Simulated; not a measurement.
# BNH3 (quartet): PBE, r2SCAN, PBE0 over a scan of the distance B1–H4 along a hydrogen transfer, cc-pVDZ, part 2 of 3

Gaussian basis; cc-pVDZ, all electrons in the functionals. Earlier steps stand in the parts before.

### 16 r2SCAN, 1.376 Å

in.yaml reads:

```yaml
crystal:
  periodic: [false, false, false]
  atoms:
    - {symbol: B, position_ang: [-1.290989, 0.000000, 0.000000]}
    - {symbol: H, position_ang: [-1.887722, 1.033571, 0.000000]}
    - {symbol: H, position_ang: [-1.887722, -1.033571, 0.000000]}
    - {symbol: H, position_ang: [0.085011, 0.000000, 0.000000]}
    - {symbol: N, position_ang: [1.262011, 0.000000, 0.000000]}
basis:
  gaussian: {orbitals: cc-pVDZ}
magnetization: {spin_polarized: true, initial_magnetization: 3}
hamiltonian: {xc: {name: r2SCAN}}
```

Started as:

```bash
dft run in.yaml --threads 1 --pin off --events-out ev --progress --plain --max-ram 2393MiB
```

Log, shortened:

```text
Functional definition: r2SCAN
  name "r2SCAN"
  cite "Furness, Kaplan, Ning, Perdew & Sun, J. Phys. Chem. Lett. 11, 8208 (2020) doi:10.1021/acs.jpclett.0c02405"
  cite "Furness, Kaplan, Ning, Perdew & Sun, J. Phys. Chem. Lett. 11, 9248 (2020) doi:10.1021/acs.jpclett.0c03077"
  parent r2scan
[...]
526 factors; their error is unknown
[...]
mean field -2206.96777692 eV, -81.1045698654 hartree, gradient 3.7e-5 eV, S^2 3.760059; 1 other end points of the search recorded, 0 dependent functions left out
reference -2206.96778484 eV, -81.1045701564 hartree; 9, 6 occupied and 34, 37 virtual orbitals, 526 factors
Total energy: -2206.96778484 eV, -81.1045701564 hartree
```

It took 1.6 s on 1 thread of Arm Neoverse V2, shared host.

From the report: ⟨S²⟩ of the determinant 3.760 (pure quartet: 3.75).

From 1.194 Å: +18.4 kJ/mol.

### 17 r2SCAN, 1.422 Å

in.yaml reads:

```yaml
crystal:
  periodic: [false, false, false]
  atoms:
    - {symbol: B, position_ang: [-1.292654, 0.000000, 0.000000]}
    - {symbol: H, position_ang: [-1.889387, 1.033571, 0.000000]}
    - {symbol: H, position_ang: [-1.889387, -1.033571, 0.000000]}
    - {symbol: H, position_ang: [0.129346, 0.000000, 0.000000]}
    - {symbol: N, position_ang: [1.260346, 0.000000, 0.000000]}
basis:
  gaussian: {orbitals: cc-pVDZ}
magnetization: {spin_polarized: true, initial_magnetization: 3}
hamiltonian: {xc: {name: r2SCAN}}
output: {forces: true}
```

Launched as before.

Log:

```text
Functional definition: r2SCAN
  name "r2SCAN"
  cite "Furness, Kaplan, Ning, Perdew & Sun, J. Phys. Chem. Lett. 11, 8208 (2020) doi:10.1021/acs.jpclett.0c02405"
  cite "Furness, Kaplan, Ning, Perdew & Sun, J. Phys. Chem. Lett. 11, 9248 (2020) doi:10.1021/acs.jpclett.0c03077"
  parent r2scan
  parameter k0 = 0.174
  parameter k1 = 0.065
  parameter a1 = 4.9479
  exchange = r2scan_x(k0 = k0, k1 = k1, a1 = a1)
  correlation = r2scan_c
526 factors; their error is unknown
mean field evaluation 1: about -2206.1817 eV, gradient 1.0e1 eV
mean field evaluation 2: about -2206.7351 eV, gradient 5.6e0 eV
mean field evaluation 4: about -2206.9160 eV, gradient 6.8e-1 eV
mean field evaluation 8: about -2206.8932 eV, gradient 1.2e-1 eV
mean field evaluation 16: about -2204.8211 eV, gradient 1.0e1 eV
mean field evaluation 32: about -2206.8933 eV, gradient 3.5e-5 eV
mean field -2206.89328766 eV, -81.1018324356 hartree, gradient 3.5e-5 eV, S^2 3.760338; 4 other end points of the search recorded, 0 dependent functions left out
the calculation of the forces begins
reference -2206.89329561 eV, -81.1018327278 hartree; 9, 6 occupied and 34, 37 virtual orbitals, 526 factors
Total energy: -2206.89329561 eV, -81.1018327278 hartree
Atom 0 at    -1.292654     0.000000     0.000000 Å, force    -1.128980     0.000000     0.000000 eV/Å
Atom 1 at    -1.889387     1.033571     0.000000 Å, force    -0.028061     0.377625    -0.000000 eV/Å
Atom 2 at    -1.889387    -1.033571     0.000000 Å, force    -0.028061    -0.377625    -0.000000 eV/Å
Atom 3 at     0.129346     0.000000     0.000000 Å, force    -1.726495     0.000000    -0.000000 eV/Å
Atom 4 at     1.260346     0.000000     0.000000 Å, force     2.911598    -0.000000     0.000000 eV/Å
Dipole moment:    -0.226139     0.000000    -0.000000 e Å
```

Run time: 2.8 s. Hardware: 1 thread of Arm Neoverse V2, shared host.

From the report: ⟨S²⟩ of the determinant 3.760 (pure quartet: 3.75).

From 1.194 Å: +25.6 kJ/mol.

### 18 r2SCAN, 1.467 Å

in.yaml reads:

```yaml
crystal:
  periodic: [false, false, false]
  atoms:
    - {symbol: B, position_ang: [-1.294283, 0.000000, 0.000000]}
    - {symbol: H, position_ang: [-1.891016, 1.033571, 0.000000]}
    - {symbol: H, position_ang: [-1.891016, -1.033571, 0.000000]}
    - {symbol: H, position_ang: [0.172717, 0.000000, 0.000000]}
    - {symbol: N, position_ang: [1.258717, 0.000000, 0.000000]}
basis:
  gaussian: {orbitals: cc-pVDZ}
magnetization: {spin_polarized: true, initial_magnetization: 3}
hamiltonian: {xc: {name: r2SCAN}}
```

Same command.

Log, shortened:

```text
Functional definition: r2SCAN
  name "r2SCAN"
  cite "Furness, Kaplan, Ning, Perdew & Sun, J. Phys. Chem. Lett. 11, 8208 (2020) doi:10.1021/acs.jpclett.0c02405"
  cite "Furness, Kaplan, Ning, Perdew & Sun, J. Phys. Chem. Lett. 11, 9248 (2020) doi:10.1021/acs.jpclett.0c03077"
  parent r2scan
[...]
526 factors; their error is unknown
[...]
mean field -2206.80783602 eV, -81.0986921455 hartree, gradient 3.4e-5 eV, S^2 3.760363; 4 other end points of the search recorded, 0 dependent functions left out
reference -2206.80784400 eV, -81.0986924390 hartree; 9, 6 occupied and 34, 37 virtual orbitals, 526 factors
Total energy: -2206.80784400 eV, -81.0986924390 hartree
```

Wall time 2.7 s (1 thread of Arm Neoverse V2, shared host).

From the report: ⟨S²⟩ of the determinant 3.760 (pure quartet: 3.75).

From 1.194 Å: +33.9 kJ/mol.

### 19 r2SCAN, 1.513 Å

in.yaml reads:

```yaml
crystal:
  periodic: [false, false, false]
  atoms:
    - {symbol: B, position_ang: [-1.295948, 0.000000, 0.000000]}
    - {symbol: H, position_ang: [-1.892682, 1.033571, 0.000000]}
    - {symbol: H, position_ang: [-1.892682, -1.033571, 0.000000]}
    - {symbol: H, position_ang: [0.217052, 0.000000, 0.000000]}
    - {symbol: N, position_ang: [1.257052, 0.000000, 0.000000]}
basis:
  gaussian: {orbitals: cc-pVDZ}
magnetization: {spin_polarized: true, initial_magnetization: 3}
hamiltonian: {xc: {name: r2SCAN}}
output: {forces: true}
```

The command is unchanged.

Log:

```text
Functional definition: r2SCAN
  name "r2SCAN"
  cite "Furness, Kaplan, Ning, Perdew & Sun, J. Phys. Chem. Lett. 11, 8208 (2020) doi:10.1021/acs.jpclett.0c02405"
  cite "Furness, Kaplan, Ning, Perdew & Sun, J. Phys. Chem. Lett. 11, 9248 (2020) doi:10.1021/acs.jpclett.0c03077"
  parent r2scan
  parameter k0 = 0.174
  parameter k1 = 0.065
  parameter a1 = 4.9479
  exchange = r2scan_x(k0 = k0, k1 = k1, a1 = a1)
  correlation = r2scan_c
526 factors; their error is unknown
mean field evaluation 1: about -2205.9156 eV, gradient 1.1e1 eV
mean field evaluation 2: about -2206.4463 eV, gradient 7.2e0 eV
mean field evaluation 4: about -2206.7150 eV, gradient 8.1e-1 eV
mean field evaluation 8: about -2206.6941 eV, gradient 1.2e-1 eV
mean field evaluation 16: about -2205.0633 eV, gradient 8.5e0 eV
mean field evaluation 32: about -2206.6942 eV, gradient 3.1e-5 eV
mean field -2206.69415595 eV, -81.0945144801 hartree, gradient 3.1e-5 eV, S^2 3.760192; 4 other end points of the search recorded, 0 dependent functions left out
the calculation of the forces begins
reference -2206.69416397 eV, -81.0945147747 hartree; 9, 6 occupied and 34, 37 virtual orbitals, 526 factors
Total energy: -2206.69416397 eV, -81.0945147747 hartree
Atom 0 at    -1.295948     0.000000     0.000000 Å, force    -1.424274    -0.000000     0.000000 eV/Å
Atom 1 at    -1.892682     1.033571     0.000000 Å, force     0.001631     0.402552     0.000000 eV/Å
Atom 2 at    -1.892682    -1.033571     0.000000 Å, force     0.001631    -0.402552     0.000000 eV/Å
Atom 3 at     0.217052     0.000000     0.000000 Å, force    -2.904193    -0.000000    -0.000000 eV/Å
Atom 4 at     1.257052     0.000000     0.000000 Å, force     4.325205     0.000000     0.000000 eV/Å
Dipole moment:    -0.257396    -0.000000    -0.000000 e Å
```

It took 3 s on 1 thread of Arm Neoverse V2, shared host.

From the report: ⟨S²⟩ of the determinant 3.760 (pure quartet: 3.75).

From 1.194 Å: +44.8 kJ/mol.

### 20 PBE0, 1.110 Å

in.yaml reads:

```yaml
crystal:
  periodic: [false, false, false]
  atoms:
    - {symbol: B, position_ang: [-1.281359, 0.000000, 0.000000]}
    - {symbol: H, position_ang: [-1.878092, 1.033571, 0.000000]}
    - {symbol: H, position_ang: [-1.878092, -1.033571, 0.000000]}
    - {symbol: H, position_ang: [-0.171359, 0.000000, 0.000000]}
    - {symbol: N, position_ang: [1.271641, 0.000000, 0.000000]}
basis:
  gaussian: {orbitals: cc-pVDZ}
magnetization: {spin_polarized: true, initial_magnetization: 3}
hamiltonian: {xc: {name: PBE0}}
output: {orbitals: {seedname: orbitals}}
```

Launched as before.

Log, shortened:

```text
Functional definition: PBE0
  name "PBE0"
  cite "Adamo & Barone, J. Chem. Phys. 110, 6158 (1999) doi:10.1063/1.478522"
  cite "Perdew, Burke & Ernzerhof, Phys. Rev. Lett. 77, 3865 (1996) doi:10.1103/PhysRevLett.77.3865"
  parent pbe
[...]
397 factors; integrals over basis functions are off by at most 1.3e-3 eV
[...]
mean field -2205.52127077 eV, -81.0514117446 hartree, gradient 3.7e-5 eV, S^2 3.754177; 0 other end points of the search recorded, 0 dependent functions left out
reference -2205.52128929 eV, -81.0514124252 hartree; 9, 6 occupied and 34, 37 virtual orbitals, 397 factors
Total energy: -2205.52128929 eV, -81.0514124252 hartree
```

It took 0.63 s on 1 thread of Arm Neoverse V2, shared host.

From the report: ⟨S²⟩ of the determinant 3.754 (pure quartet: 3.75).

### 21 PBE0, 1.194 Å

in.yaml reads:

```yaml
crystal:
  periodic: [false, false, false]
  atoms:
    - {symbol: B, position_ang: [-1.284380, 0.000000, 0.000000]}
    - {symbol: H, position_ang: [-1.881114, 1.033571, 0.000000]}
    - {symbol: H, position_ang: [-1.881114, -1.033571, 0.000000]}
    - {symbol: H, position_ang: [-0.090915, 0.000000, 0.000000]}
    - {symbol: N, position_ang: [1.268620, 0.000000, 0.000000]}
basis:
  gaussian: {orbitals: cc-pVDZ}
magnetization: {spin_polarized: true, initial_magnetization: 3}
hamiltonian: {xc: {name: PBE0}}
output: {orbitals: {seedname: orbitals}}
```

The command is unchanged.

Log, shortened:

```text
Functional definition: PBE0
  name "PBE0"
  cite "Adamo & Barone, J. Chem. Phys. 110, 6158 (1999) doi:10.1063/1.478522"
  cite "Perdew, Burke & Ernzerhof, Phys. Rev. Lett. 77, 3865 (1996) doi:10.1103/PhysRevLett.77.3865"
  parent pbe
[...]
397 factors; integrals over basis functions are off by at most 1.2e-3 eV
[...]
mean field -2205.58950107 eV, -81.0539191619 hartree, gradient 4.5e-5 eV, S^2 3.755538; 0 other end points of the search recorded, 0 dependent functions left out
reference -2205.58951972 eV, -81.0539198474 hartree; 9, 6 occupied and 34, 37 virtual orbitals, 397 factors
Total energy: -2205.58951972 eV, -81.0539198474 hartree
```

It took 0.63 s on 1 thread of Arm Neoverse V2, shared host.

From the report: ⟨S²⟩ of the determinant 3.756 (pure quartet: 3.75).

### 22 PBE0, 1.239 Å

in.yaml reads:

```yaml
crystal:
  periodic: [false, false, false]
  atoms:
    - {symbol: B, position_ang: [-1.286029, 0.000000, 0.000000]}
    - {symbol: H, position_ang: [-1.882762, 1.033571, 0.000000]}
    - {symbol: H, position_ang: [-1.882762, -1.033571, 0.000000]}
    - {symbol: H, position_ang: [-0.047029, 0.000000, 0.000000]}
    - {symbol: N, position_ang: [1.266971, 0.000000, 0.000000]}
basis:
  gaussian: {orbitals: cc-pVDZ}
magnetization: {spin_polarized: true, initial_magnetization: 3}
hamiltonian: {xc: {name: PBE0}}
output: {forces: true, orbitals: {seedname: orbitals}}
```

The command is unchanged.

Log:

```text
Functional definition: PBE0
  name "PBE0"
  cite "Adamo & Barone, J. Chem. Phys. 110, 6158 (1999) doi:10.1063/1.478522"
  cite "Perdew, Burke & Ernzerhof, Phys. Rev. Lett. 77, 3865 (1996) doi:10.1103/PhysRevLett.77.3865"
  parent pbe
  parameter a = 0.25
  parameter kappa = 0.804
  parameter beta = 0.06672455060314922
  exchange = (1 - a)*pbe_x(kappa = kappa, mu = beta*pi^2/3) + a*exact_x
  correlation = pbe_c(beta = beta)
397 factors; integrals over basis functions are off by at most 1.2e-3 eV
mean field evaluation 1: about -2205.0304 eV, gradient 8.1e0 eV
mean field evaluation 2: about -2205.4450 eV, gradient 4.0e0 eV
mean field evaluation 4: about -2205.5686 eV, gradient 4.5e-1 eV
mean field evaluation 8: about -2205.5687 eV, gradient 4.0e-3 eV
mean field -2205.56873064 eV, -81.0531558630 hartree, gradient 4.6e-5 eV, S^2 3.756417; 0 other end points of the search recorded, 0 dependent functions left out
the calculation of the forces begins
reference -2205.56874939 eV, -81.0531565519 hartree; 9, 6 occupied and 34, 37 virtual orbitals, 397 factors
Total energy: -2205.56874939 eV, -81.0531565519 hartree
Atom 0 at    -1.286029     0.000000     0.000000 Å, force    -1.558420     0.000000     0.000000 eV/Å
Atom 1 at    -1.882762     1.033571     0.000000 Å, force    -0.112523     0.329608    -0.000000 eV/Å
Atom 2 at    -1.882762    -1.033571     0.000000 Å, force    -0.112523    -0.329608    -0.000000 eV/Å
Atom 3 at    -0.047029     0.000000     0.000000 Å, force    -0.745778     0.000000    -0.000000 eV/Å
Atom 4 at     1.266971     0.000000     0.000000 Å, force     2.529243     0.000000     0.000000 eV/Å
Dipole moment:    -0.152705     0.000000     0.000000 e Å
```

Run time: 0.75 s. Hardware: 1 thread of Arm Neoverse V2, shared host.

From the report: ⟨S²⟩ of the determinant 3.756 (pure quartet: 3.75).

From 1.194 Å: +2.0 kJ/mol.

Orbitals, density, ELF and potential are computed afterwards from the orbital file.

Frontier orbitals at PBE0/cc-pVDZ (alpha spin), with the share of their density that lies nearest to each atom:

```tsv
orbital	energy (eV)	lies on
HOMO-1	-9.45	N5 84 %
HOMO	-6.57	N5 44 %; B1 25 %; H4 19 %
LUMO	-2.19	B1 58 %; H2, H3 about 15 % each; H4 11 %
```

ELF in a plane through or near 5 of the atoms.

Ten even steps from ' ' (0.00) to '@' (1.00):
```
                                                        
                                                        
                                                        
                --++**++--..                            
              ::%%@@@@@@##--                            
            ::##@@@@@@@@@@##..          ....            
            ==%%@@@@@@@@@@%%::      ..::----::          
            --%%@@@@@@@@@@##++==::..==**##**++--..      
            ..==%%@@@@##++++%%%%##++####%%%%%%++::      
              ..++####==++..@@@@@@**%%--==%%%%**--..    
              ..++**##==++..@@@@@@**%%--==%%%%**--..    
            ..==%%@@@@##++==%%%%##++####%%%%%%++::      
            --%%@@@@@@@@@@##++==::..==**##**++--..      
            ==%%@@@@@@@@@@%%::      ..::----::          
            ::##@@@@@@@@@@##..          ....            
              ::%%@@@@@@##--                            
                --++**++--..                            
                                                        
                                                        
                                                        
```
The map spans 9.3 Å across and 7.3 Å up, centred on the molecule. Atoms in the plane (x, y in Å): B1 (-0.5, 0.0), H2 (-1.1, 1.0), H3 (-1.1, -1.0), H4 (0.7, 0.0), N5 (2.0, 0.0).

On the surface of density 0.002 e/bohr³ the electrostatic potential runs from -0.57 V near N5 to 2.00 V near B1.

The spin density lies nearest to N5 83 %; H4 8 %; B1 7 %.

### 23 PBE0, 1.285 Å

in.yaml reads:

```yaml
crystal:
  periodic: [false, false, false]
  atoms:
    - {symbol: B, position_ang: [-1.287694, 0.000000, 0.000000]}
    - {symbol: H, position_ang: [-1.884428, 1.033571, 0.000000]}
    - {symbol: H, position_ang: [-1.884428, -1.033571, 0.000000]}
    - {symbol: H, position_ang: [-0.002694, 0.000000, 0.000000]}
    - {symbol: N, position_ang: [1.265306, 0.000000, 0.000000]}
basis:
  gaussian: {orbitals: cc-pVDZ}
magnetization: {spin_polarized: true, initial_magnetization: 3}
hamiltonian: {xc: {name: PBE0}}
output: {orbitals: {seedname: orbitals}}
```

Same command.

Log, shortened:

```text
Functional definition: PBE0
  name "PBE0"
  cite "Adamo & Barone, J. Chem. Phys. 110, 6158 (1999) doi:10.1063/1.478522"
  cite "Perdew, Burke & Ernzerhof, Phys. Rev. Lett. 77, 3865 (1996) doi:10.1103/PhysRevLett.77.3865"
  parent pbe
[...]
397 factors; integrals over basis functions are off by at most 1.2e-3 eV
[...]
mean field -2205.52521269 eV, -81.0515566078 hartree, gradient 4.7e-5 eV, S^2 3.757290; 0 other end points of the search recorded, 0 dependent functions left out
reference -2205.52523155 eV, -81.0515573008 hartree; 9, 6 occupied and 34, 37 virtual orbitals, 397 factors
Total energy: -2205.52523155 eV, -81.0515573008 hartree
```

Wall time 0.63 s (1 thread of Arm Neoverse V2, shared host).

From the report: ⟨S²⟩ of the determinant 3.757 (pure quartet: 3.75).

From 1.194 Å: +6.2 kJ/mol.

### 24 PBE0, 1.330 Å

in.yaml reads:

```yaml
crystal:
  periodic: [false, false, false]
  atoms:
    - {symbol: B, position_ang: [-1.289323, 0.000000, 0.000000]}
    - {symbol: H, position_ang: [-1.886057, 1.033571, 0.000000]}
    - {symbol: H, position_ang: [-1.886057, -1.033571, 0.000000]}
    - {symbol: H, position_ang: [0.040677, 0.000000, 0.000000]}
    - {symbol: N, position_ang: [1.263677, 0.000000, 0.000000]}
basis:
  gaussian: {orbitals: cc-pVDZ}
magnetization: {spin_polarized: true, initial_magnetization: 3}
hamiltonian: {xc: {name: PBE0}}
output: {forces: true, orbitals: {seedname: orbitals}}
```

The command is unchanged.

Log:

```text
Functional definition: PBE0
  name "PBE0"
  cite "Adamo & Barone, J. Chem. Phys. 110, 6158 (1999) doi:10.1063/1.478522"
  cite "Perdew, Burke & Ernzerhof, Phys. Rev. Lett. 77, 3865 (1996) doi:10.1103/PhysRevLett.77.3865"
  parent pbe
  parameter a = 0.25
  parameter kappa = 0.804
  parameter beta = 0.06672455060314922
  exchange = (1 - a)*pbe_x(kappa = kappa, mu = beta*pi^2/3) + a*exact_x
  correlation = pbe_c(beta = beta)
397 factors; integrals over basis functions are off by at most 1.4e-3 eV
mean field evaluation 1: about -2204.9737 eV, gradient 8.0e0 eV
mean field evaluation 2: about -2205.3839 eV, gradient 3.4e0 eV
mean field evaluation 4: about -2205.4710 eV, gradient 4.4e-1 eV
mean field evaluation 8: about -2205.4711 eV, gradient 4.4e-3 eV
mean field evaluation 16: about -2204.3033 eV, gradient 6.3e0 eV
mean field -2205.47108750 eV, -81.0495675435 hartree, gradient 4.6e-5 eV, S^2 3.757995; 1 other end points of the search recorded, 0 dependent functions left out
the calculation of the forces begins
reference -2205.47110647 eV, -81.0495682408 hartree; 9, 6 occupied and 34, 37 virtual orbitals, 397 factors
Total energy: -2205.47110647 eV, -81.0495682408 hartree
Atom 0 at    -1.289323     0.000000     0.000000 Å, force    -1.040093    -0.000000    -0.000000 eV/Å
Atom 1 at    -1.886057     1.033571     0.000000 Å, force    -0.068194     0.362306     0.000000 eV/Å
Atom 2 at    -1.886057    -1.033571     0.000000 Å, force    -0.068194    -0.362306     0.000000 eV/Å
Atom 3 at     0.040677     0.000000     0.000000 Å, force    -1.276979     0.000000     0.000000 eV/Å
Atom 4 at     1.263677     0.000000     0.000000 Å, force     2.453461     0.000000    -0.000000 eV/Å
Dipole moment:    -0.196303     0.000000     0.000000 e Å
```

It took 0.81 s on 1 thread of Arm Neoverse V2, shared host.

From the report: ⟨S²⟩ of the determinant 3.758 (pure quartet: 3.75).

From 1.194 Å: +11.4 kJ/mol.

### 25 PBE0, 1.376 Å

in.yaml reads:

```yaml
crystal:
  periodic: [false, false, false]
  atoms:
    - {symbol: B, position_ang: [-1.290989, 0.000000, 0.000000]}
    - {symbol: H, position_ang: [-1.887722, 1.033571, 0.000000]}
    - {symbol: H, position_ang: [-1.887722, -1.033571, 0.000000]}
    - {symbol: H, position_ang: [0.085011, 0.000000, 0.000000]}
    - {symbol: N, position_ang: [1.262011, 0.000000, 0.000000]}
basis:
  gaussian: {orbitals: cc-pVDZ}
magnetization: {spin_polarized: true, initial_magnetization: 3}
hamiltonian: {xc: {name: PBE0}}
output: {orbitals: {seedname: orbitals}}
```

The command is unchanged.

Log, shortened:

```text
Functional definition: PBE0
  name "PBE0"
  cite "Adamo & Barone, J. Chem. Phys. 110, 6158 (1999) doi:10.1063/1.478522"
  cite "Perdew, Burke & Ernzerhof, Phys. Rev. Lett. 77, 3865 (1996) doi:10.1103/PhysRevLett.77.3865"
  parent pbe
[...]
399 factors; integrals over basis functions are off by at most 9.1e-4 eV
[...]
mean field -2205.40999491 eV, -81.0473224325 hartree, gradient 4.5e-5 eV, S^2 3.758428; 1 other end points of the search recorded, 0 dependent functions left out
reference -2205.41001401 eV, -81.0473231344 hartree; 9, 6 occupied and 34, 37 virtual orbitals, 399 factors
Total energy: -2205.41001401 eV, -81.0473231344 hartree
```

Run time: 0.66 s. Hardware: 1 thread of Arm Neoverse V2, shared host.

From the report: ⟨S²⟩ of the determinant 3.758 (pure quartet: 3.75).

From 1.194 Å: +17.3 kJ/mol.

(Continued in part 3 of 3.)
